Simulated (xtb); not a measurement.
Input for xtb: GFN2-xTB on HCl, a point of a bond scan (R = 3.461 Å).

```
$ xtb mol.xyz --gfn 2 --sp --chrg 0 --uhf 0
2

Cl    -0.00000000    -0.00000000    -0.07122300
H      0.00000000     0.00000000     3.39021491
```

It printed:

```
[...]
           -------------------------------------------------
          |                Calculation Setup                |
           -------------------------------------------------



molecular fragmentation (1/2 indicates fragments):
12
# atoms in fragment 1/2:     1     1
 fragment masses (1/2) :       35.45        1.01
CMA distance (Bohr)    :   6.541
constraining FC (au)   :  0.0500

           -------------------------------------------------
          |                 G F N 2 - x T B                 |
           -------------------------------------------------

        Reference                      10.1021/acs.jctc.8b01176
      * Hamiltonian:
        H0-scaling (s, p, d)           1.850000    2.230000    2.230000
        zeta-weighting                 0.500000
      * Dispersion:
        s8                             2.700000
        a1                             0.520000
        a2                             5.000000
        s9                             5.000000
      * Repulsion:
        kExp                           1.500000    1.000000
        rExp                           1.000000
      * Coulomb:
        alpha                          2.000000
        third order                    shell-resolved
        anisotropic                    true
        a3                             3.000000
        a5                             4.000000
        cn-shift                       1.200000
        cn-exp                         4.000000
        max-rad                        5.000000


          ...................................................
          :                      SETUP                      :
          :.................................................:
          :  # basis functions                  11          :
          :  # atomic orbitals                  10          :
          :  # shells                            4          :
          :  # electrons                         8          :
          :  max. iterations                   250          :
          :  Hamiltonian                  GFN2-xTB          :
          :  restarted?                      false          :
          :  GBSA solvation                  false          :
          :  PC potential                    false          :
          :  electronic temp.          300.0000000     K    :
          :  accuracy                    1.0000000          :
          :  -> integral cutoff          0.2500000E+02      :
          :  -> integral neglect         0.1000000E-07      :
          :  -> SCF convergence          0.1000000E-05 Eh   :
          :  -> wf. convergence          0.1000000E-03 e    :
          :  Broyden damping             0.4000000          :
          :  net charge                          0          :
          :  unpaired electrons                  0          :
          ...................................................

 iter      E             dE          RMSdq      gap      omega  full diag
   1     -4.6795527 -0.467955E+01  0.927E+00    0.02       0.0  T
   2     -4.6973740 -0.178213E-01  0.123E+01    4.88       1.0  T
   3     -4.6997735 -0.239949E-02  0.102E+01    2.08       1.0  T
   4     -4.7460174 -0.462439E-01  0.775E+00    0.33       1.0  T
   5     -4.7021149  0.439025E-01  0.956E+00    1.34       1.0  T
   6     -4.7037158 -0.160083E-02  0.940E+00    1.14       1.0  T
   7     -4.5536859  0.150030E+00  0.187E+01    0.00       1.0  T
   8     -4.5536430  0.428491E-04  0.187E+01    0.00       1.0  T
   9     -4.6983051 -0.144662E+00  0.133E+01    5.66       1.0  T
  10     -4.7052299 -0.692471E-02  0.946E+00    1.06       1.0  T
  11     -4.7759789 -0.707490E-01  0.683E+00    0.23       1.0  T
  12     -4.5564029  0.219576E+00  0.154E+01    0.00       1.0  T
  13     -4.7018249 -0.145422E+00  0.973E+00    1.65       1.0  T
  14     -4.5627328  0.139092E+00  0.125E+01    0.00       1.0  T
  15     -4.7228507 -0.160118E+00  0.873E+00    0.52       1.0  T
  16     -4.5844149  0.138436E+00  0.115E+01    0.01       1.0  T
  17     -4.6207756 -0.363607E-01  0.146E+01    0.05       1.0  T
  18     -4.6034570  0.173186E-01  0.149E+01    0.05       1.0  T
  19     -4.6353335 -0.318765E-01  0.150E+01    0.06       1.0  T
  20     -4.6418156 -0.648205E-02  0.151E+01    0.06       1.0  T
  21     -4.7159665 -0.741509E-01  0.904E+00    0.60       1.0  T
  22     -4.7209525 -0.498596E-02  0.851E+00    0.54       1.0  T
  23     -4.5816773  0.139275E+00  0.115E+01    0.00       1.0  T
  24     -4.7087245 -0.127047E+00  0.897E+00    0.82       1.0  T
  25     -4.7093557 -0.631195E-03  0.913E+00    0.03       1.0  T
  26     -4.7210009 -0.116452E-01  0.847E+00    0.53       1.0  T
  27     -4.6526341  0.683668E-01  0.997E+00    0.02       1.0  T
  28     -4.7146434 -0.620094E-01  0.867E+00    0.64       1.0  T
  29     -4.7531290 -0.384855E-01  0.786E+00    0.04       1.0  T
  30     -4.7386204  0.145086E-01  0.790E+00    0.37       1.0  T
  31     -4.6214959  0.117124E+00  0.106E+01   
[...]
0.567635E-03  0.839E-01    0.10       1.0  T
 169     -4.8846264 -0.125994E-03  0.796E-01    0.08       1.0  T
 170     -4.8850462 -0.419801E-03  0.689E-01    0.10       1.0  T
 171     -4.8851500 -0.103854E-03  0.647E-01    0.08       1.0  T
 172     -4.8854467 -0.296690E-03  0.554E-01    0.09       1.0  T
 173     -4.8855265 -0.797769E-04  0.514E-01    0.08       1.0  T
 174     -4.8857263 -0.199764E-03  0.435E-01    0.09       1.0  T
 175     -4.8857834 -0.570862E-04  0.399E-01    0.08       1.0  T
 176     -4.8859112 -0.127878E-03  0.333E-01    0.09       1.0  T
 177     -4.8859493 -0.380253E-04  0.302E-01    0.09       1.0  T
 178     -4.8860270 -0.777550E-04  0.249E-01    0.09       1.0  T
 179     -4.8860506 -0.235592E-04  0.223E-01    0.09       1.0  T
 180     -4.8860955 -0.449099E-04  0.182E-01    0.09       1.0  T
 181     -4.8861090 -0.135641E-04  0.161E-01    0.09       1.0  T
 182     -4.8861337 -0.246631E-04  0.129E-01    0.09       1.0  T
 183     -4.8861410 -0.724681E-05  0.113E-01    0.09       1.0  T
 184     -4.8861539 -0.128986E-04  0.899E-02    0.09       1.0  T
 185     -4.8861574 -0.358335E-05  0.776E-02    0.09       1.0  T
 186     -4.8861639 -0.643793E-05  0.611E-02    0.09       1.2  T
 187     -4.8861655 -0.166605E-05  0.521E-02    0.09       1.4  T
 188     -4.8861686 -0.309042E-05  0.404E-02    0.09       1.8  T
 189     -4.8861694 -0.808474E-06  0.335E-02    0.09       2.1  T
 190     -4.8861708 -0.137495E-05  0.254E-02    0.09       2.8  T
 191     -4.8861712 -0.430761E-06  0.194E-02    0.09       3.6  T
 192     -4.8861717 -0.473230E-06  0.149E-02    0.09       4.7  T
 193     -4.8861719 -0.226162E-06  0.946E-03    0.09       7.5  T
 194     -4.8861720 -0.208945E-07  0.952E-03    0.09       7.4  T
 195     -4.8861721 -0.109537E-06  0.518E-03    0.09      13.7  T
 196     -4.8861720  0.107089E-06  0.779E-03    0.09       9.1  T
 197     -4.8861721 -0.107794E-06  0.116E-03    0.09      60.9  T
 198     -4.8861721  0.358357E-09  0.818E-04    0.09      86.5  T
 199     -4.8861721 -0.154698E-08  0.103E-05    0.09    6880.5  T

   *** convergence criteria satisfied after 199 iterations ***

         #    Occupation            Energy/Eh            Energy/eV
      -------------------------------------------------------------
         1        2.0000           -1.0506213             -28.5889
         2        1.9959           -0.4367102             -11.8835
         3        1.7855           -0.4328467             -11.7784
         4        1.7855           -0.4328467             -11.7784 (HOMO)
         5        0.4330           -0.4296114             -11.6903 (LUMO)
         6                          0.0243701               0.6631
         7                          0.0247091               0.6724
         8                          0.0247091               0.6724
         9                          0.0257817               0.7016
        10                          0.0257817               0.7016
      -------------------------------------------------------------
                  HL-Gap            0.0032352 Eh            0.0880 eV
             Fermi-level           -0.4308332 Eh          -11.7236 eV

 SCC (total)                   0 d,  0 h,  0 min,  0.110 sec
 SCC setup                      ...        0 min,  0.000 sec (  0.070%)
 Dispersion                     ...        0 min,  0.000 sec (  0.013%)
 classical contributions        ...        0 min,  0.000 sec (  0.010%)
 integral evaluation            ...        0 min,  0.000 sec (  0.181%)
 iterations                     ...        0 min,  0.109 sec ( 99.539%)
 molecular gradient             ...        0 min,  0.000 sec (  0.113%)
 printout                       ...        0 min,  0.000 sec (  0.062%)

         :::::::::::::::::::::::::::::::::::::::::::::::::::::
         ::                     SUMMARY                     ::
         :::::::::::::::::::::::::::::::::::::::::::::::::::::
         :: total energy              -4.886172076361 Eh    ::
         :: gradient norm              0.008272297983 Eh/a0 ::
         :: HOMO-LUMO gap              0.088034677314 eV    ::
         ::.................................................::
         :: SCC energy                -4.886172076361 Eh    ::
         :: -> isotropic ES            0.005119534808 Eh    ::
         :: -> anisotropic ES         -0.000147127854 Eh    ::
         :: -> anisotropic XC         -0.000298814790 Eh    ::
         :: -> dispersion             -0.000158070052 Eh    ::
         :: repulsion energy           0.000000000000 Eh    ::
         :: add. restraining           0.000000000000 Eh    ::
         :: total charge               0.000000000035 e     ::
         :::::::::::::::::::::::::::::::::::::::::::::::::::::

           -------------------------------------------------
          |                Property Printout                |
           -------------------------------------------------

    * Orbital Energies and Occupations

         #    Occupation            Energy/Eh            Energy/eV
      -------------------------------------------------------------
         1        2.0000           -1.0506213             -28.5889
         2        1.9959           -0.4367102             -11.8835
         3        1.7855           -0.4328467             -11.7784
         4        1.7855           -0.4328467             -11.7784 (HOMO)
         5        0.4330           -0.4296114             -11.6903 (LUMO)
         6                          0.0243701               0.6631
         7                          0.0247091               0.6724
         8                          0.0247091               0.6724
         9                          0.0257817               0.7016
        10                          0.0257817               0.7016
      -------------------------------------------------------------
                  HL-Gap            0.0032352 Eh            0.0880 eV
             Fermi-level           -0.4308332 Eh          -11.7236 eV

     #   Z          covCN         q      C6AA      α(0)
     1  17 Cl       0.000    -0.144    96.881    14.980
     2   1 H        0.000     0.144     3.572     3.456

 Mol. C6AA /au·bohr⁶  :        137.008819
 Mol. C8AA /au·bohr⁸  :       4906.382188
Note: The following floating-point exceptions are signalling: IEEE_UNDERFLOW_FLAG IEEE_DENORMAL
normal termination of xtb
 Mol. α(0) /au        :         18.435795


Wiberg/Mayer (AO) data.
largest (>0.10) Wiberg bond orders for each atom

 ---------------------------------------------------------------------------
     #   Z sym  total        # sym  WBO       # sym  WBO       # sym  WBO
 ---------------------------------------------------------------------------
     1  17 Cl   0.482 --     2 H    0.482
     2   1 H    0.482 --     1 Cl   0.482
 ---------------------------------------------------------------------------

Topologies differ in total number of bonds
Writing topology from bond orders to xtbtopo.mol

molecular dipole:
                 x           y           z       tot (Debye)
 q only:        0.000       0.000       0.941
   full:       -0.000      -0.000       0.839       2.133
molecular quadrupole (traceless):
                xx          xy          yy          xz          yz          zz
 q only:       -2.952       0.000      -2.952       0.000       0.000       5.904
  q+dip:       -3.111       0.000      -3.111       0.000       0.000       6.222
   full:       -3.164       0.000      -3.164       0.000      -0.000       6.329


           -------------------------------------------------
          | TOTAL ENERGY               -4.886172076361 Eh   |
          | GRADIENT NORM               0.008272297983 Eh/α |
          | HOMO-LUMO GAP               0.088034677314 eV   |
           -------------------------------------------------

------------------------------------------------------------------------
------------------------------------------------------------------------
 total:
 SCF:
```

The run finished.

Cost: about 0.14 core-seconds (a rough figure).
